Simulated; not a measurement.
Bi$_{2}$Se$_{3}$, first-principles data

Bi2Se3:
```cif
data_Bi6Se9
_chemical_formula_sum 'Bi6 Se9'
_space_group_name_H-M_alt 'R-3m :H'
_space_group_IT_number 166
_space_group_name_Hall '-R 3 2"'
_cell_length_a 4.16451
_cell_length_b 4.16451
_cell_length_c 30.18402
_cell_angle_alpha 90.000
_cell_angle_beta 90.000
_cell_angle_gamma 120.000
loop_
_atom_site_label
_atom_site_type_symbol
_atom_site_symmetry_multiplicity
_atom_site_Wyckoff_symbol
_atom_site_fract_x
_atom_site_fract_y
_atom_site_fract_z
_atom_site_occupancy
Bi1 Bi 6 c 0.00000 0.00000 0.39770 1
Se1 Se 3 a 0.00000 0.00000 0.00000 1
Se2 Se 6 c 0.00000 0.00000 0.21771 1
```
(The calculation used a cell of 5 atoms; values per cell refer to that cell.)

Space group R-3m (No. 166); conventional cell a = b = 4.165 Å, c = 30.184 Å, α = β = 90.00°, γ = 120.00°.

Method: the unnamed program at the r²SCAN level (PAW). Structure relaxed to zero pressure with the same functional. Other levels are named where they apply.

Cell and energy:

```yaml
volume_per_atom: 30.22 Å³
density: 7.20 g/cm³
Formation energy from the elements (no fitted shifts): -430 meV/atom
```

Electronic structure:

```yaml
band_gap: 0.82 eV (direct)
valence_band_maximum: at Γ
conduction_band_minimum: at Γ
```

Measured values beside these (the calculation is for a static lattice, so differences also hold thermal and zero-point effects unless the basis says static lattice):

| quantity | measured | r²SCAN | basis and source |
|---|---|---|---|
| gap (eV) | 0.30 | 0.82 (no spin–orbit coupling) | temperature not stated; as given in Sudong Park, Byungki Ryu, Journal of the Korean Physical Society (2016), arXiv:1610.06451 |
| a (Å) | 4.143 | 4.165 | temperature not stated; as given in Xin Luo, Michael B. Sullivan, Su Ying Quek, Physical Review B (2012), arXiv:1308.1523 |
| c (Å) | 28.636 | 30.184 | temperature not stated; as given in Xin Luo, Michael B. Sullivan, Su Ying Quek, Physical Review B (2012), arXiv:1308.1523 |
| ΔH_f (eV/atom) | -0.29 | -0.43 | room temperature; 298 K; as given in Amanda Wang, Ryan Kingsbury, Matthew McDermott et al., Scientific Reports (2021), doi:10.1038/s41598-021-94550-5 |

Symmetry was held in the r²SCAN relaxation. A crystal of weakly bound layers computed without a dispersion correction: the cell and the soft elastic constants depend strongly on that. The references are the lowest solids computed at this level, not always the standard phases. Scalar-relativistic: spin–orbit coupling is off unless named, which matters more the heavier the elements.

Potentials: the later of the program's two PAW sets.
